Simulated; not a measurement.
Property card for AlRu

AlRu:
Space group Pm-3m (No. 221); a = 2.982 Å, b = 2.982 Å, c = 2.982 Å, α = 90.00°, β = 90.00°, γ = 90.00°

```
atom  site  symmetry       x       y       z
----  ----  --------  ------  ------  ------
Ru      1a      m-3m  0.0000  0.0000  0.0000
Al      1b      m-3m  0.5000  0.5000  0.5000
```

Space group Pm-3m (No. 221), CsCl type; conventional cell a = b = c = 2.982 Å, α = β = γ = 90.00°.

Method: DFT-r²SCAN with PAW potentials. Geometry: relaxed at this level of theory. Other levels are named where they apply.

**Cell and energy**

```
Property                                                      Result
-----------------------------------------------------  -------------
Volume per atom                                             13.26 Å³
Density                                                   8.02 g/cm³
Formation energy from the elements (no fitted shifts)  -0.71 eV/atom
```

**Electronic structure**

```
Quantity                                                                    Result
------------------------------------  --------------------------------------------
Electronic character                                             metallic (no gap)
Density of states at the Fermi level  0.78 states/eV per atom (mean over ±0.08 eV)
Gap with spin–orbit coupling                                       none (metallic)
```

**Mechanics**

```
Item                                                                           Value
--------------------------------------------  --------------------------------------
Bulk modulus (Birch–Murnaghan fit)                                           220 GPa
Pressure derivative B′                                                           4.3
Elastic constants (relaxed ions, GPa)                C11 = 348, C12 = 157, C44 = 136
Mechanical stability                          stable (all eigenvalues of C positive)
Hill bulk and shear moduli                                           221 and 118 GPa
Young's modulus                                                              300 GPa
Poisson's ratio                                                                 0.27
Debye temperature from the elastic constants                                   537 K
```

**Charges**

```
Item                         Result
-------------  --------------------
Bader charges  Ru -2.07, Al +2.07 e
```

Measured values beside these (the calculation is for a static lattice, so differences also hold thermal and zero-point effects unless the basis says static lattice):

```tsv
quantity	measured	r²SCAN	basis and source
ΔH_f (eV/atom)	-0.64	-0.71	room temperature; 298 K; as given in Amanda Wang, Ryan Kingsbury, Matthew McDermott et al., Scientific Reports (2021), doi:10.1038/s41598-021-94550-5
```

Symmetry was held in the r²SCAN relaxation. The run is not spin-polarised. As this level gives no gap, shear constants depend on the k-mesh and smearing (Fermi–Dirac, 0.1 eV here). The references are the lowest solids computed at this level, not always the standard phases. Scalar-relativistic: spin–orbit coupling is off unless named, which matters more the heavier the elements.

Potentials: the later of the program's two PAW sets.
